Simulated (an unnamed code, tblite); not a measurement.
# The cluster CrF3: spin states and exact exchange

Aim: set other spin states of the cluster CrF3 against its doublet, on many levels of theory.

Method: as each input shows; program: unnamed code, Gaussian basis.

Plan: quartet, relaxed (GFN1-xTB, GFN2-xTB, PBE0-D4/def2-TZVP, PBE-D4/def2-TZVP, r2SCAN-D4/def2-TZVP, r2SCANh-D4/def2-TZVP, ωB97M-V/def2-TZVP, r2SCAN0-D4/def2-TZVP, HF/def2-TZVP, B2PLYP/def2-TZVP, HF/STO-3G, CCSD(T)/def2-TZVP, RPA/def2-TZVP); sextet, relaxed (GFN1-xTB, GFN2-xTB, PBE0-D4/def2-TZVP, PBE-D4/def2-TZVP, r2SCAN-D4/def2-TZVP, r2SCANh-D4/def2-TZVP, ωB97M-V/def2-TZVP, r2SCAN0-D4/def2-TZVP, HF/def2-TZVP, B2PLYP/def2-TZVP, HF/STO-3G, CCSD(T)/def2-TZVP, RPA/def2-TZVP); the doublet's energies come from earlier runs.

2 further runs of the same task are left out: 2 that didn't finish. Runs told in other sessions of the task aren't counted.

## Step 1: The relaxed structure

The geometry is that of the doublet, from an earlier relaxation (PBE-D4/def2-TZVP). At that level it is the lowest of the isomers that a small search found.

4 atoms, charge 0, spin multiplicity 2.

Atoms are counted from 1 here; the program's logs count them from 0.

Bond lengths: Cr1–F2 1.730 Å, Cr1–F3 1.730 Å, Cr1–F4 1.730 Å. Angles: F2–Cr1–F3 120.0°, F2–Cr1–F4 120.0°, F3–Cr1–F4 120.0°.

No spin-orbit coupling is included.

## Step 2: Relaxing the quartet

The input, in.yaml:

```yaml
crystal:
  periodic: [false, false, false]
  atoms:
    - {symbol: Cr, position_ang: [-0.000124, -0.000058, 0.000075]}
    - {symbol: F, position_ang: [-0.770658, 1.548951, -0.019060]}
    - {symbol: F, position_ang: [0.957104, -0.473364, 1.361404]}
    - {symbol: F, position_ang: [-0.186312, -1.075529, -1.342409]}
basis:
  gaussian: {orbitals: def2-TZVP}
magnetization: {spin_polarized: true, initial_magnetization: 3}
hamiltonian: {xc: pbe, dispersion: d4}
scf: {lower_state_search: "off"}
output: {orbitals: {seedname: orbitals}}
relax: {f_tol: 0.02, max_steps: 100}
```

Run with:

```sh
$ dft run in.yaml --threads 4 --pin off --events-out ev --progress --plain --max-ram 3916MiB
```

What it wrote (excerpt; [...] marks lines left out):

```text
Functional definition: PBE
  name "PBE"
  cite "Perdew, Burke & Ernzerhof, Phys. Rev. Lett. 77, 3865 (1996) doi:10.1103/PhysRevLett.77.3865"
  parent pbe
[...]
897 factors; their error is unknown
[...]
mean field -36566.10781929 eV, -1343.7796769608 hartree, gradient 2.5e-6 eV, S^2 3.772319; 0 other end points of the search recorded, 0 dependent functions left out
[...]
reference -36566.10787657 eV, -1343.7796790660 hartree; 27, 24 occupied and 111, 114 virtual orbitals, 897 factors
relax step   1: F+E_penalty+E_count = -36566.16643947 eV  Δ(F+E_penalty+E_count) = +0.000e0 eV  max|allowed force component| = 1.414e-1 eV/Å  Δτ_max = 0.0000 Å  (18 SCF iters, accepted)
[...]
relax step   3: F+E_penalty+E_count = -36566.16766840 eV  Δ(F+E_penalty+E_count) = -2.744e-4 eV  max|allowed force component| = 3.272e-4 eV/Å  Δτ_max = 0.0034 Å  (25 SCF iters, accepted)
Total energy: -36566.16772575 eV, -1343.7818784825 hartree
Atom 0 at     0.000038     0.000020    -0.000013 Å, force    -0.000080    -0.000047     0.000031 eV/Å
Atom 1 at    -0.773035     1.553587    -0.019093 Å, force    -0.000131     0.000327    -0.000019 eV/Å
Atom 2 at     0.959933    -0.474820     1.365530 Å, force     0.000221    -0.000085     0.000262 eV/Å
Atom 3 at    -0.186926    -1.078787    -1.346413 Å, force    -0.000010    -0.000196    -0.000274 eV/Å
Dipole moment:     0.000045     0.000024    -0.000021 e Å
Checks for a lower state left out: stability, starts, cluster_reference, orbital_swaps, neighbouring_geometries, increment
```

It took 2.8 s on 4 threads of Arm Neoverse V2, shared host.

Relaxation path:

| step | energy from step 1 (eV) | largest force component (eV/Å) |
| --- | --- | --- |
| 1 | 0.0000 | 0.1414 |
| 2 | -0.0010 | 0.0653 |
| 3 | -0.0012 | 0.0003 |

Close pairs (by a distance rule), those that changed most:

```
  bond  before (Å)  after (Å)  change (Å)
Cr1–F3       1.730      1.735      +0.005
Cr1–F2       1.730      1.735      +0.005
Cr1–F4       1.730      1.735      +0.005
```

## Step 3: Quartet, first pass, PBE0-D4/def2-SVP

start.molden holds the orbitals of an earlier run on this state, given as this run's starting guess.

The input, in.yaml:

```yaml
crystal:
  periodic: [false, false, false]
  atoms:
    - {symbol: Cr, position_ang: [0.000038, 0.000020, -0.000013]}
    - {symbol: F, position_ang: [-0.773035, 1.553587, -0.019093]}
    - {symbol: F, position_ang: [0.959933, -0.474820, 1.365530]}
    - {symbol: F, position_ang: [-0.186926, -1.078787, -1.346413]}
basis:
  gaussian: {orbitals: def2-SVP, initial_orbitals: start.molden}
magnetization: {spin_polarized: true, initial_magnetization: 3}
hamiltonian: {xc: pbe0, dispersion: d4}
output: {orbitals: {seedname: orbitals}}
```

Same command.

What it wrote (excerpt; [...] marks lines left out):

```text
Functional definition: PBE0
  name "PBE0"
  cite "Adamo & Barone, J. Chem. Phys. 110, 6158 (1999) doi:10.1063/1.478522"
  cite "Perdew, Burke & Ernzerhof, Phys. Rev. Lett. 77, 3865 (1996) doi:10.1103/PhysRevLett.77.3865"
  parent pbe
[...]
733 factors; integrals over basis functions are off by at most 6.3e-4 eV
[...]
mean field -36551.32480559 eV, -1343.2364112278 hartree, gradient 1.6e-5 eV, S^2 3.781373; 6 other end points of the search recorded, 0 dependent functions left out
reference -36551.32487406 eV, -1343.2364137440 hartree; 27, 24 occupied and 46, 49 virtual orbitals, 733 factors
Total energy: -36551.37368519 eV, -1343.2382075197 hartree
```

It took 2.1 s on 4 threads of Arm Neoverse V2, shared host.

HOMO -9.28 eV, LUMO -4.01 eV (over both spins); ⟨S²⟩ 3.781 (pure: 3.75).

## Step 4: Quartet, GFN1-xTB

Tight binding, by tblite at 300 K electronic temperature and without a spin-polarisation term:

```python
tblite.interface.Calculator('GFN1-xTB', numbers, positions, charge=0, uhf=3).singlepoint()
```

Energy -469.5312 eV.

## Step 5: Quartet, GFN2-xTB

Tight binding, by tblite at 300 K electronic temperature and without a spin-polarisation term:

```python
tblite.interface.Calculator('GFN2-xTB', numbers, positions, charge=0, uhf=3).singlepoint()
```

Energy -445.0303 eV.

## Step 6: Quartet, PBE0-D4/def2-TZVP

in.yaml, as its differences from that of step 3:

```diff
@@ -8,5 +8,6 @@
 basis:
-  gaussian: {orbitals: def2-SVP, initial_orbitals: start.molden}
+  gaussian: {orbitals: def2-TZVP, initial_orbitals: start.molden}
 magnetization: {spin_polarized: true, initial_magnetization: 3}
 hamiltonian: {xc: pbe0, dispersion: d4}
+scf: {omitted_lower_state_checks: [starts]}
 output: {orbitals: {seedname: orbitals}}
```

The command is unchanged.

What it wrote (excerpt; [...] marks lines left out):

```text
Functional definition: PBE0
  name "PBE0"
  cite "Adamo & Barone, J. Chem. Phys. 110, 6158 (1999) doi:10.1063/1.478522"
  cite "Perdew, Burke & Ernzerhof, Phys. Rev. Lett. 77, 3865 (1996) doi:10.1103/PhysRevLett.77.3865"
  parent pbe
[...]
957 factors; their error is unknown
[...]
mean field -36565.80472760 eV, -1343.7685385466 hartree, gradient 2.1e-5 eV, S^2 3.776227; 0 other end points of the search recorded, 0 dependent functions left out
reference -36565.80476925 eV, -1343.7685400774 hartree; 27, 24 occupied and 111, 114 virtual orbitals, 957 factors
Total energy: -36565.85358038 eV, -1343.7703338530 hartree
Checks for a lower state left out: starts
```

Wall time 2.7 s (4 threads of Arm Neoverse V2, shared host).

From the report: HOMO -9.35 eV, LUMO -3.98 eV (over both spins); ⟨S²⟩ 3.776 (pure: 3.75).

## Step 7: Quartet, PBE-D4/def2-TZVP

in.yaml, as its differences from that of step 6:

```diff
@@ -10,3 +10,3 @@
 magnetization: {spin_polarized: true, initial_magnetization: 3}
-hamiltonian: {xc: pbe0, dispersion: d4}
+hamiltonian: {xc: pbe, dispersion: d4}
 scf: {omitted_lower_state_checks: [starts]}
```

The command is unchanged.

What it wrote (excerpt; [...] marks lines left out):

```text
Functional definition: PBE
  name "PBE"
  cite "Perdew, Burke & Ernzerhof, Phys. Rev. Lett. 77, 3865 (1996) doi:10.1103/PhysRevLett.77.3865"
  parent pbe
[...]
897 factors; their error is unknown
[...]
mean field -36566.10915972 eV, -1343.7797262208 hartree, gradient 1.7e-5 eV, S^2 3.772925; 0 other end points of the search recorded, 0 dependent functions left out
reference -36566.10921707 eV, -1343.7797283284 hartree; 27, 24 occupied and 111, 114 virtual orbitals, 897 factors
Total energy: -36566.16772575 eV, -1343.7818784825 hartree
Checks for a lower state left out: starts
```

Wall time 1.4 s (4 threads of Arm Neoverse V2, shared host).

From the report: HOMO -6.56 eV, LUMO -4.98 eV (over both spins); ⟨S²⟩ 3.773 (pure: 3.75).

## Step 8: Quartet, r2SCAN-D4/def2-TZVP

in.yaml, as its differences from that of step 7:

```diff
@@ -10,3 +10,3 @@
 magnetization: {spin_polarized: true, initial_magnetization: 3}
-hamiltonian: {xc: pbe, dispersion: d4}
+hamiltonian: {xc: r2scan, dispersion: d4}
 scf: {omitted_lower_state_checks: [starts]}
```

Launched as before.

What it wrote (excerpt; [...] marks lines left out):

```text
Functional definition: r2SCAN
  name "r2SCAN"
  cite "Furness, Kaplan, Ning, Perdew & Sun, J. Phys. Chem. Lett. 11, 8208 (2020) doi:10.1021/acs.jpclett.0c02405"
  cite "Furness, Kaplan, Ning, Perdew & Sun, J. Phys. Chem. Lett. 11, 9248 (2020) doi:10.1021/acs.jpclett.0c03077"
  parent r2scan
[...]
897 factors; their error is unknown
[...]
mean field -36575.83221871 eV, -1344.1370420479 hartree, gradient 2.0e-5 eV, S^2 3.787340; 0 other end points of the search recorded, 0 dependent functions left out
reference -36575.83224001 eV, -1344.1370428307 hartree; 27, 24 occupied and 111, 114 virtual orbitals, 897 factors
Total energy: -36575.84540221 eV, -1344.1375265329 hartree
Checks for a lower state left out: starts
```

Wall time 3.1 s (4 threads of Arm Neoverse V2, shared host).

Report: HOMO -7.25 eV, LUMO -5.20 eV (over both spins); ⟨S²⟩ 3.787 (pure: 3.75).

## Step 9: Quartet, r2SCANh-D4/def2-TZVP

in.yaml, as its differences from that of step 8:

```diff
@@ -10,3 +10,3 @@
 magnetization: {spin_polarized: true, initial_magnetization: 3}
-hamiltonian: {xc: r2scan, dispersion: d4}
+hamiltonian: {xc: {name: r2SCANh}, dispersion: d4}
 scf: {omitted_lower_state_checks: [starts]}
```

Same command.

What it wrote (excerpt; [...] marks lines left out):

```text
Functional definition: r2SCANh
  name "r2SCANh"
  cite "Bursch, Neugebauer, Ehlert & Grimme, J. Chem. Phys. 156, 134105 (2022) doi:10.1063/5.0086040"
  cite "Furness, Kaplan, Ning, Perdew & Sun, J. Phys. Chem. Lett. 11, 8208 (2020) doi:10.1021/acs.jpclett.0c02405"
  cite "Furness, Kaplan, Ning, Perdew & Sun, J. Phys. Chem. Lett. 11, 9248 (2020) doi:10.1021/acs.jpclett.0c03077"
  parent r2scan
[...]
909 factors; their error is unknown
[...]
mean field -36574.78560189 eV, -1344.0985795893 hartree, gradient 1.4e-5 eV, S^2 3.786970; 0 other end points of the search recorded, 0 dependent functions left out
reference -36574.78562101 eV, -1344.0985802922 hartree; 27, 24 occupied and 111, 114 virtual orbitals, 909 factors
Total energy: -36574.79970759 eV, -1344.0990979641 hartree
Checks for a lower state left out: starts
```

Run time: 3.6 s. Hardware: 4 threads of Arm Neoverse V2, shared host.

From the report: HOMO -8.27 eV, LUMO -4.79 eV (over both spins); ⟨S²⟩ 3.787 (pure: 3.75).

## Step 10: Quartet, ωB97M-V/def2-TZVP

in.yaml, as its differences from that of step 9:

```diff
@@ -10,3 +10,3 @@
 magnetization: {spin_polarized: true, initial_magnetization: 3}
-hamiltonian: {xc: {name: r2SCANh}, dispersion: d4}
+hamiltonian: {xc: {name: wB97M-V}}
 scf: {omitted_lower_state_checks: [starts]}
```

The command is unchanged.

What it wrote (excerpt; [...] marks lines left out):

```text
Functional definition: wB97M-V
  name "wB97M-V"
  cite "Mardirossian & Head-Gordon, J. Chem. Phys. 144, 214110 (2016) doi:10.1063/1.4952647"
  cite "Becke, J. Chem. Phys. 107, 8554 (1997) doi:10.1063/1.475007"
  cite "Vydrov & Van Voorhis, J. Chem. Phys. 133, 244103 (2010) doi:10.1063/1.3521275"
  # Of w^i u^j: cxij and so on, Table III.
[...]
  gx(w, u) = 1 - cx + cx01*u + cx10*w
[...]
927 factors; their error is unknown
175 factors; integrals over basis functions are off by at most 4.4e-5 eV
[...]
mean field -36575.43014045 eV, -1344.1222659446 hartree, gradient 2.4e-5 eV, S^2 3.771767; 0 other end points of the search recorded, 0 dependent functions left out
reference -36575.43020826 eV, -1344.1222684367 hartree; 27, 24 occupied and 111, 114 virtual orbitals, 927 factors
Total energy: -36575.43020826 eV, -1344.1222684367 hartree
Checks for a lower state left out: starts
```

It took 18 s on 4 threads of Arm Neoverse V2, shared host; peak memory 0.69 GiB.

Report: HOMO -11.89 eV, LUMO -1.60 eV (over both spins); ⟨S²⟩ 3.772 (pure: 3.75).

## Step 11: Quartet, r2SCAN0-D4/def2-TZVP

in.yaml, as its differences from that of step 10:

```diff
@@ -10,3 +10,3 @@
 magnetization: {spin_polarized: true, initial_magnetization: 3}
-hamiltonian: {xc: {name: wB97M-V}}
+hamiltonian: {xc: {name: r2SCAN0}, dispersion: d4}
 scf: {omitted_lower_state_checks: [starts]}
```

Launched as before.

What it wrote (excerpt; [...] marks lines left out):

```text
Functional definition: r2SCAN0
  name "r2SCAN0"
  cite "Bursch, Neugebauer, Ehlert & Grimme, J. Chem. Phys. 156, 134105 (2022) doi:10.1063/5.0086040"
  cite "Furness, Kaplan, Ning, Perdew & Sun, J. Phys. Chem. Lett. 11, 8208 (2020) doi:10.1021/acs.jpclett.0c02405"
  cite "Furness, Kaplan, Ning, Perdew & Sun, J. Phys. Chem. Lett. 11, 9248 (2020) doi:10.1021/acs.jpclett.0c03077"
  parent r2scan
[...]
957 factors; their error is unknown
[...]
mean field -36573.32808834 eV, -1344.0450169544 hartree, gradient 2.4e-5 eV, S^2 3.784870; 0 other end points of the search recorded, 0 dependent functions left out
reference -36573.32810457 eV, -1344.0450175507 hartree; 27, 24 occupied and 111, 114 virtual orbitals, 957 factors
Total energy: -36573.34378299 eV, -1344.0455937222 hartree
Checks for a lower state left out: starts
```

Run time: 9.5 s. Hardware: 4 threads of Arm Neoverse V2, shared host; peak memory 0.56 GiB.

From the report: HOMO -9.72 eV, LUMO -4.12 eV (over both spins); ⟨S²⟩ 3.785 (pure: 3.75).

## Step 12: Quartet, HF/def2-TZVP

in.yaml, as its differences from that of step 11:

```diff
@@ -10,3 +10,3 @@
 magnetization: {spin_polarized: true, initial_magnetization: 3}
-hamiltonian: {xc: {name: r2SCAN0}, dispersion: d4}
+hamiltonian: {xc: hf}
 scf: {omitted_lower_state_checks: [starts]}
```

The command is unchanged.

What it wrote (excerpt; [...] marks lines left out):

```text
Functional definition: HF
  name "HF"
  cite "Fock, Z. Phys. 61, 126 (1930) doi:10.1007/BF01340294"
  parent pbe
[...]
1163 factors; their error is unknown
[...]
mean field -36514.22191863 eV, -1341.8729052813 hartree, gradient 8.6e-6 eV, S^2 3.767712; 0 other end points of the search recorded, 0 dependent functions left out
reference -36514.22191863 eV, -1341.8729052813 hartree; 27, 24 occupied and 111, 114 virtual orbitals, 1163 factors
Total energy: -36514.22191863 eV, -1341.8729052813 hartree
Checks for a lower state left out: starts
```

Wall time 2.8 s (4 threads of Arm Neoverse V2, shared host).

From the report: HOMO -16.22 eV, LUMO 0.56 eV (over both spins); ⟨S²⟩ 3.768 (pure: 3.75).

## Step 13: Quartet, B2PLYP/def2-TZVP

in.yaml, as its differences from that of step 12:

```diff
@@ -10,4 +10,3 @@
 magnetization: {spin_polarized: true, initial_magnetization: 3}
-hamiltonian: {xc: hf}
+hamiltonian: {xc: {name: B2PLYP}}
 scf: {omitted_lower_state_checks: [starts]}
-output: {orbitals: {seedname: orbitals}}
```

The command is unchanged.

What it wrote (excerpt; [...] marks lines left out):

```text
Functional definition: B2PLYP
  name "B2PLYP"
  cite "Grimme, J. Chem. Phys. 124, 034108 (2006) doi:10.1063/1.2148954"
  cite "Becke, Phys. Rev. A 38, 3098 (1988) doi:10.1103/PhysRevA.38.3098"
  cite "Lee, Yang & Parr, Phys. Rev. B 37, 785 (1988) doi:10.1103/PhysRevB.37.785"
[...]
1042 factors; integrals over basis functions are off by at most 7.2e-4 eV
[...]
mean field -36559.44131574 eV, -1343.5346874742 hartree, gradient 2.1e-6 eV, S^2 3.773263; 0 other end points of the search recorded, 0 dependent functions left out
8 core orbitals not correlated: weight in the atoms' cores, before any rotation towards them, 1.000 or more for the frozen orbitals, at most 0.000 for the correlated occupied ones
reference -36559.44146680 eV, -1343.5346930253 hartree; 19, 16 occupied and 111, 114 virtual orbitals, 1042 factors
second order -38.52611363 eV of doubles, -0.00000000 eV of singles
Total energy: -36569.84351748 eV, -1343.9169613370 hartree
Checks for a lower state left out: starts
```

Wall time 4.2 s (4 threads of Arm Neoverse V2, shared host).

Report: ⟨S²⟩ 3.773 (pure: 3.75).

## Step 14: Quartet, HF/STO-3G

in.yaml, as its differences from that of step 13:

```diff
@@ -8,5 +8,6 @@
 basis:
-  gaussian: {orbitals: def2-TZVP, initial_orbitals: start.molden}
+  gaussian: {orbitals: STO-3G}
 magnetization: {spin_polarized: true, initial_magnetization: 3}
-hamiltonian: {xc: {name: B2PLYP}}
+hamiltonian: {xc: hf}
 scf: {omitted_lower_state_checks: [starts]}
+output: {orbitals: {seedname: orbitals}}
```

The command is unchanged.

What it wrote (excerpt; [...] marks lines left out):

```text
Functional definition: HF
  name "HF"
  cite "Fock, Z. Phys. 61, 126 (1930) doi:10.1007/BF01340294"
  parent pbe
[...]
460 factors; integrals over basis functions are off by at most 7.0e-4 eV
[...]
mean field -36098.99297018 eV, -1326.6135228777 hartree, gradient 8.6e-6 eV, S^2 3.798302; 0 other end points of the search recorded, 0 dependent functions left out
reference -36098.99297018 eV, -1326.6135228777 hartree; 27, 24 occupied and 6, 9 virtual orbitals, 460 factors
Total energy: -36098.99297018 eV, -1326.6135228777 hartree
Checks for a lower state left out: starts
```

Wall time 0.2 s (4 threads of Arm Neoverse V2, shared host).

From the report: HOMO -9.43 eV, LUMO 7.31 eV (over both spins); ⟨S²⟩ 3.798 (pure: 3.75).

## Step 15: Quartet, CCSD(T)/def2-TZVP

in.yaml, as its differences from that of step 14:

```diff
@@ -8,6 +8,6 @@
 basis:
-  gaussian: {orbitals: STO-3G}
+  gaussian: {orbitals: def2-TZVP, initial_orbitals: start.molden}
 magnetization: {spin_polarized: true, initial_magnetization: 3}
-hamiltonian: {xc: hf}
-scf: {omitted_lower_state_checks: [starts]}
+correlation: {method: ccsd_t}
+scf: {omitted_lower_state_checks: [starts, cluster_reference]}
 output: {orbitals: {seedname: orbitals}}
```

The command is unchanged.

What it wrote (excerpt; [...] marks lines left out):

```text
Functional definition: HF
  name "HF"
  cite "Fock, Z. Phys. 61, 126 (1930) doi:10.1007/BF01340294"
  parent pbe
[...]
1042 factors; integrals over basis functions are off by at most 7.2e-4 eV
[...]
mean field -36514.22204449 eV, -1341.8729099063 hartree, gradient 1.2e-6 eV, S^2 3.767712; 0 other end points of the search recorded, 0 dependent functions left out
[...]
reference -36514.22204449 eV, -1341.8729099063 hartree; 19, 16 occupied and 111, 114 virtual orbitals, 1042 factors
second order -30.90710831 eV of doubles, -0.00000000 eV of singles
cycle   1  -29.81375782 eV  change     1.1e0 eV  update   2.0e-1
[...]
cycle  16  -31.08700513 eV  change    4.1e-5 eV  update   4.1e-5
perturbative correction -1.16932810 eV, -0.0429720152 hartree
Total energy: -36546.47837772 eV, -1343.0583082885 hartree
Checks for a lower state left out: starts, cluster_reference
```

Wall time 32 s (4 threads of Arm Neoverse V2, shared host); peak memory 1.6 GiB.

Hartree-Fock HOMO -16.22 eV, LUMO 0.56 eV (over both spins); ⟨S²⟩ 3.768 (pure: 3.75); T1 0.036.

## Step 16: Quartet, RPA/def2-TZVP

in.yaml, as its differences from that of step 15:

```diff
@@ -10,4 +10,4 @@
 magnetization: {spin_polarized: true, initial_magnetization: 3}
-correlation: {method: ccsd_t}
-scf: {omitted_lower_state_checks: [starts, cluster_reference]}
-output: {orbitals: {seedname: orbitals}}
+hamiltonian: {xc: pbe}
+correlation: {method: rpa}
+scf: {omitted_lower_state_checks: [starts]}
```

The command is unchanged.

What it wrote (excerpt; [...] marks lines left out):

```text
Functional definition: PBE
  name "PBE"
  cite "Perdew, Burke & Ernzerhof, Phys. Rev. Lett. 77, 3865 (1996) doi:10.1103/PhysRevLett.77.3865"
  parent pbe
[...]
1042 factors; integrals over basis functions are off by at most 7.2e-4 eV
[...]
mean field -36566.10915143 eV, -1343.7797259162 hartree, gradient 2.0e-6 eV, S^2 3.772925; 0 other end points of the search recorded, 0 dependent functions left out
8 core orbitals not correlated: weight in the atoms' cores, before any rotation towards them, 1.000 or more for the frozen orbitals, at most 0.000 for the correlated occupied ones
reference -36510.37010960 eV, -1341.7313539101 hartree; 19, 16 occupied and 111, 114 virtual orbitals, 1042 factors
Total energy: -36558.37573456 eV, -1343.4955280882 hartree
Checks for a lower state left out: starts
```

Run time: 2.4 s. Hardware: 4 threads of Arm Neoverse V2, shared host.

From the report: ⟨S²⟩ 3.773 (pure: 3.75).

## Step 17: Quartet less doublet

The doublet's energies are those of its earlier runs, whose logs aren't repeated here.

| level | quartet less doublet (kJ/mol) | time |
| --- | --- | --- |
| GFN1-xTB | +41.9 | – |
| GFN2-xTB | +45.4 | – |
| HF/STO-3G† | -139.5 | 0.45 s |
| HF/def2-TZVP† | -106.4 | 5.6 s |
| PBE-D4/def2-TZVP† | -72.9 | 4.8 s |
| r2SCAN-D4/def2-TZVP† | -57.3 | 11 s |
| r2SCANh-D4/def2-TZVP† | -59.8 | 14 s |
| PBE0-D4/def2-TZVP† | -79.7 | 7.7 s |
| r2SCAN0-D4/def2-TZVP† | -63.6 | 20 s |
| ωB97M-V/def2-TZVP† | -86.6 | 42 s |
| B2PLYP/def2-TZVP† | -81.7 | 11 s |
| RPA/def2-TZVP† | -80.3 | 5.6 s |
| MP2/def2-TZVP† | -110.4 |  |
| CCSD/def2-TZVP† | -91.0 |  |
| CCSD(T)/def2-TZVP† | -74.0 | 63 s |

Times add the two runs. † marks a level with a doubtful state (flagged, unstable, out of aufbau order, or strongly spin-contaminated); such levels are left out of the summary. Tight binding without a spin term can't rank spin states. CCSD(T)/def2-TZVP is no safe reference here (spin contamination, state flagged by the program).

(Continued in part 2 of 3.)
